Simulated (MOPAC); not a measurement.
Input file for MOPAC: PM7 on AlH3 (SMILES [AlH3]), a point of a bond scan (R = 2.765 Å).

```
PM7 1SCF PRECISE CHARGE=0 THREADS=1
AlH3

Al     0.00000000 1     0.00000000 1    -0.00000000 1
H      2.75335991 1    -0.25576407 1    -0.00275844 1
H     -0.91324451 1    -1.28948502 1     0.00099481 1
H     -0.66010401 1     1.43563592 1     0.00058143 1
```

It printed:

```
*******************************************************************************
 **                                                                           **
 **                              MOPAC v23.2.5                                **
 **                                                                           **
 *******************************************************************************
 ** MOPAC's Digital Object Identifier: https://doi.org/10.5281/zenodo.6511958 **
 **                                                                           **
 ** Please cite the open-source release paper for use of this MOPAC version:  **
 ** J. E. Moussa and J. J. P. Stewart (2026)                                  **
 ** MOPAC: An open-source semiempirical molecular orbital program             **
 ** J. Open Source Softw., 11(119), 8025, https://doi.org/10.21105/joss.08025 **
 *******************************************************************************

                              PM7 CALCULATION RESULTS

 *******************************************************************************
 *  PM7        - The PM7 Hamiltonian to be used
 *
 *
 *
 *                 CHARGE ON SYSTEM = 0
 *
 *
 *
 *  PRECISE    - TIGHTER CRITERIA TO BE USED
 *  1SCF       - DO 1 SCF AND THEN STOP
 *  THREADS=1  - MULTI-THREADING NOT USED
 *  T=         - A TIME OF 172800.0 SECONDS REQUESTED
 *  DUMP=N     - RESTART FILE WRITTEN EVERY 7200.0 SECONDS REQUESTED
 *******************************************************************************
PM7 1SCF PRECISE CHARGE=0 THREADS=1
 AlH3

   ATOM   CHEMICAL          X               Y               Z
  NUMBER   SYMBOL      (ANGSTROMS)     (ANGSTROMS)     (ANGSTROMS)

     1      Al          0.00000000  *   0.00000000  *  -0.00000000  *
     2       H          2.75335991  *  -0.25576407  *  -0.00275844  *
     3       H         -0.91324451  *  -1.28948502  *   0.00099481  *
     4       H         -0.66010401  *   1.43563592  *   0.00058143  *



          CARTESIAN COORDINATES

    NO.       ATOM           X           Y           Z

     1        Al          0.0000      0.0000     -0.0000
     2         H          2.7534     -0.2558     -0.0028
     3         H         -0.9132     -1.2895      0.0010
     4         H         -0.6601      1.4356      0.0006

 General Reference for PM7:
 "Optimization of Parameters for Semiempirical Methods VI: More Modifications to the
 NDDO Approximations and Re-optimization of Parameters", J. J. P. Stewart, J. Mol. Mod., 1:32, 19 (2013)
 https://link.springer.com/article/10.1007/s00894-012-1667-x

           Empirical Formula: H3 Al  =     4 atoms



      MOLECULAR POINT GROUP   :   C2v


      RHF CALCULATION, NO. OF DOUBLY OCCUPIED LEVELS = 3


 -------------------------------------------------------------------------------
 PM7 1SCF PRECISE CHARGE=0 THREADS=1
 AlH3



     1SCF WAS SPECIFIED, SO BFGS WAS NOT USED
     SCF FIELD WAS ACHIEVED


                              PM7 CALCULATION
                                                       MOPAC v23.2.5 Linux




          FINAL HEAT OF FORMATION =        129.80180 KCAL/MOL =     543.09075 KJ/MOL


          COSMO AREA              =         84.70 SQUARE ANGSTROMS
          COSMO VOLUME            =         67.35 CUBIC ANGSTROMS

          IONIZATION POTENTIAL    =          9.852464 EV
          HOMO LUMO ENERGIES (EV) =         -9.852 -2.694
          NO. OF FILLED LEVELS    =          3
          MOLECULAR WEIGHT        =         30.0052         POINT GROUP:  C2v

          MOLECULAR DIMENSIONS (Angstroms)

            Atom       Atom       Distance
            H     3    H     2     3.80954
            H     4    H     2     2.55419
           Al     1    H     3     0.00000


          SCF CALCULATIONS        =          1





   ATOM   CHEMICAL          X               Y               Z
  NUMBER   SYMBOL      (ANGSTROMS)     (ANGSTROMS)     (ANGSTROMS)

     1      Al          0.00000000  *   0.00000000  *  -0.00000000  *
     2       H          2.75335991  *  -0.25576407  *  -0.00275844  *
     3       H         -0.91324451  *  -1.28948502  *   0.00099481  *
     4       H         -0.66010401  *   1.43563592  *   0.00058143  *

                             CARTESIAN COORDINATES

   1   Al        0.000000000     0.000000000    -0.000000000
   2    H        2.753359910    -0.255764070    -0.002758440
   3    H       -0.913244510    -1.289485020     0.000994810
   4    H       -0.660104010     1.435635920     0.000581430


           Empirical Formula: H3 Al  =     4 atoms



      MOLECULAR POINT GROUP   :   C2v


                  EIGENVALUES
 -13.43044 -12.19299  -9.85246  -2.69369  -1.84404   2.43019   3.58878  21.23574
  21.53226  21.56737  23.56705  24.44108


              NET ATOMIC CHARGES AND DIPOLE CONTRIBUTIONS

  ATOM NO.   TYPE          CHARGE      No. of ELECS.   s-Pop       p-Pop       d-Pop
    1         Al          -0.481267        3.4813     1.33224     1.92195     0.22707
    2          H           0.347914        0.6521     0.65209
    3          H           0.066677        0.9333     0.93332
    4          H           0.066677        0.9333     0.93332
 DIPOLE           X         Y         Z       TOTAL
 POINT-CHG.     4.097    -0.381    -0.004     4.115
 HYBRID        -0.533     0.049     0.001     0.535
 SUM            3.564    -0.331    -0.004     3.580


          ATOMIC ORBITAL ELECTRON POPULATIONS

     Atom    s        px        py        pz      x^2-y^2     xz        z^2       yz        xy
    1 Al   1.33224   0.99835   0.92360   0.00000   0.05350   0.00000   0.05968   0.00000   0.11388
    2  H   0.65209
    3  H   0.93332
    4  H   0.93332

 **********************
 *                    *
 * JOB ENDED NORMALLY *
 *                    *
 **********************




 == MOPAC DONE ==
```

The run finished.

Cost: roughly 0.03 core-seconds.
